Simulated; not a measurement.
In plane-wave PAW PBE, Te₂Pt in the trigonal phase (P-3m1; Te on 2d, Pt on 1a) relaxes to a = 4.088 Å, c = 5.394 Å. Te has 3 nearest neighbours from 2.73 Å (trigonal pyramidal); Pt has 6 nearest neighbours from 2.73 Å (octahedral). Against the elements it lies at -0.39 eV/atom, with no fitted shifts.

Electronic character: metallic (no gap).

Measured, for comparison: a (Å) 4.026 [temperature not stated; as given in arXiv:2312.15371] against 4.088; c (Å) 5.221 [temperature not stated; as given in arXiv:2312.15371] against 5.394. The calculation is for a static lattice.

The PBE relaxation kept the symmetry of its start. No spin polarisation was allowed. A crystal of weakly bound layers computed without a dispersion correction: the cell and the soft elastic constants depend strongly on that. The references are the lowest solids computed at this level, not always the standard phases. Scalar-relativistic: spin–orbit coupling is off unless named, which matters more the heavier the elements.

Potentials: the earlier of the program's two PAW sets.
